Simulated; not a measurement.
In the unnamed program at the PBEsol level (PAW), Te in the trigonal Se type structure (P3_121) relaxes to a = 4.317 Å, c = 5.957 Å.

Electronic character: no gap, with almost no states at the Fermi level (zero-gap or semimetallic).

Measured, for comparison: gap (eV) 0.33 [compiled measured gap; temperature not stated; as given in Manish Kothakonda, Aaron D. Kaplan, Eric B. Isaacs et al., ACS Materials Au (2022), arXiv:2208.02841] against 0.00 (no spin–orbit coupling); V (Å³/atom) 33.30 [static lattice; 0 K; as given in K. Lejaeghere, V. Van Speybroeck, G. Van Oost et al., Critical reviews in solid state and materials sciences (2013), arXiv:1204.2733] against 32.05. The calculation is for a static lattice.

Symmetry was held in the PBEsol relaxation. A crystal of weakly bound chains computed without a dispersion correction: the cell and the soft elastic constants depend strongly on that. Spin–orbit coupling is left out wherever it is not named.

Potentials: the later of the program's two PAW sets.
